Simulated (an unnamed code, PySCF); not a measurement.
System: C2H6S, charge 0, singlet. C2H6S (SMILES CCS).
B3LYP-D3(BJ)/def2-TZVP minimum from the unnamed code:
```
C
H 1 1.0895
H 1 1.0895 2 108.66
C 1 1.5216 2 110.62 3 -121.62
H 4 1.0912 1 111.13 2 -59.55
H 4 1.0912 5 108.12 1 122.21
H 4 1.0914 5 108.11 6 116.82
S 1 1.8346 2 108.91 3 118.50
H 8 1.3430 1 97.16 2 -59.17
```
Charge 0, spin multiplicity 1.

Quantity: enthalpy of formation at 298 K (by atomisation, with ideal-gas terms from PySCF's Hessian at B3LYP-D3(BJ)/def2-TZVP and the atoms' measured values of the G2/97 table; no spin-orbit terms), in kcal/mol. UHF or UKS for unpaired electrons; spin-orbit terms are left out. CBS(X,Y): correlation extrapolated as X^-3, Hartree-Fock from the larger set. A bracket is a step between two methods taken in the basis named. Functionals run without relativity, which enters their misses. '+ core + X2C': CCSD(T) terms for core correlation (cc-pwCVTZ, 1s frozen past Ne) and scalar relativity (cc-pVTZ-DK). For partners of very few electrons the exact lower level stands in for a higher one.

Measured: -11.1 kcal/mol, -46.4 kJ/mol (G2/97 table in ASE (Curtiss et al.)); atomic spin-orbit terms, which the calculations lack, would raise the computed values.

Question: What does PBE/def2-TZVPD (unnamed code) give here, and how do the other levels compare?

Answer: PBE gives -18.3 kcal/mol, 7.2 kcal/mol below it. Errors of the others: B3LYP/def2-TZVPD (unnamed code) 6.2; PBE0/def2-TZVPD (unnamed code) 0.7; CCSD(T)/CBS(cc-pV(T+d)Z,cc-pV(Q+d)Z) + core + X2C (unnamed code) -1.6; CCSD(T)/CBS(cc-pV(T+d)Z,cc-pV(Q+d)Z) + [CCSDT(Q) - CCSD(T)]/cc-pV(D+d)Z + core + X2C (unnamed code) -2.0 kcal/mol. B3LYP misses by about as much as PBE, but to the other side, and the left-out spin-orbit terms are large enough to swap the order of these two. Clearly nearer than PBE: PBE0/def2-TZVPD, CCSD(T)/CBS(cc-pV(T+d)Z,cc-pV(Q+d)Z) + core + X2C, CCSD(T)/CBS(cc-pV(T+d)Z,cc-pV(Q+d)Z) + [CCSDT(Q) - CCSD(T)]/cc-pV(D+d)Z + core + X2C.
